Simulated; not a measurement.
Work function of Pd(110) slab by several functionals

All runs by the program (plane waves, PAW, no spin-orbit coupling): 9 layers on the in-plane lattice of PBE, ions relaxed at each level.

```json
[
 {"level": "LDA", "work function (eV)": "?", "rough cost against PBE (one kind of shared host)": "within a factor of 2"},
 {"level": "PBE", "work function (eV)": "4.83", "rough cost against PBE (one kind of shared host)": "1"},
 {"level": "PBEsol", "work function (eV)": "4.90", "rough cost against PBE (one kind of shared host)": "within a factor of 2"},
 {"level": "r2SCAN", "work function (eV)": "?", "rough cost against PBE (one kind of shared host)": "about 3 times"}
]
```

Task: What belongs in the gaps?

Result: 
- LDA, work function (eV): 5.18
- r2SCAN, work function (eV): 4.75

Task: Which level lies nearest to measurement, and on which side does PBE miss?

Result: Measured (this face): 5.07 eV (measured; Abhirup Patra, Jefferson E. Bates, Jianwei Sun et al., Proceedings of the National Academy of Sciences (2017), arXiv:1702.08515). Misses: LDA +0.11, PBE -0.24, PBEsol -0.17, r2SCAN -0.32 eV. Nearest is LDA, though measured values of one face scatter by 0.1 eV or more.

The program is an electronic-structure code.
